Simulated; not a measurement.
## Equilibrium lattice constant a of some cubic elemental solids other than molecular ones

Method: BLYP (PAW). References are measured values corrected to a static lattice.

Values in Å.

| solid | reference | BLYP | error (%) |
|---|---|---|---|
| bcc K | 5.212¶ | 5.328 | +2.23 |
| fcc Ag | 4.062 | 4.256 | +4.78 |
| bcc Mo | 3.141 | 3.202 | +1.94 |
| bcc Ta | 3.299 | 3.353 | +1.64 |
| bcc Fe | 2.853 | 2.873 | +0.70 |
| bcc W | 3.16 | 3.220 | +1.90 |
| bcc Cs | 6.039¶ | 6.290 | +4.16 |
| fcc Cu | 3.595¶ | 3.702 | +2.98 |
| fcc Sr | 6.045¶ | 6.078 | +0.55 |
| bcc V | 3.021 | 3.025 | +0.13 |

Over these 10 solids the mean error is +2.10 %, the mean absolute error 2.10 % (median 1.92 %), and the worst case fcc Ag at +4.78 %; the value is above the reference in 10 of 10 cases.

All these references are brought to a static lattice.

Spin–orbit coupling is left out, also for the solids with elements from indium on (bcc Ta, bcc W, bcc Cs); its size isn't shown.

¶ marks references of a special kind: bcc K, 5.212 Å (measured, low-temperature or extrapolated to 0 K; zero-point anharmonic expansion removed; as tabulated in Csonka et al. (2009), arXiv:0903.4037); bcc Cs, 6.039 Å (measured, low-temperature or extrapolated to 0 K; zero-point anharmonic expansion removed; as tabulated in Csonka et al. (2009), arXiv:0903.4037); fcc Cu, 3.595 Å (measured, low-temperature or extrapolated to 0 K; zero-point anharmonic expansion removed; as tabulated in Csonka et al. (2009), arXiv:0903.4037); fcc Sr, 6.045 Å (measured, low-temperature or extrapolated to 0 K; zero-point anharmonic expansion removed; as tabulated in Csonka et al. (2009), arXiv:0903.4037).

Differences are worked out from the printed values.

Caveats: for fcc Ag the cell volume is over a tenth larger than the measured one, in the same fcc phase: this is BLYP's overestimate. The program's density-functional and Hartree–Fock values are scalar-relativistic unless marked +SOC, with PAW data made under PBE.

The program's runs of these crystals have no spin polarisation, but for bcc Fe.

Density-functional runs with spin start from parallel moments for bcc Fe.

Not in this set, of the elemental solids other than molecular ones with a reference value in our tables and a result at some level: 19 for no value at BLYP (not run, a failed fit, an unstable or unbound cell, or a value held back for tests); 19 for a reference at room or unstated temperature; 4 for a high-temperature or high-pressure phase. These can be a level's best or worst cases. At least 1 more with a reference value is held back for tests. Solids without a released value at any level aren't counted. Layered and molecular crystals are counted apart. The metals Ce to Yb are counted apart.

References as tabulated in Mejia-Rodriguez and Trickey (2018), arXiv:1807.09216; Csonka et al. (2009), arXiv:0903.4037.
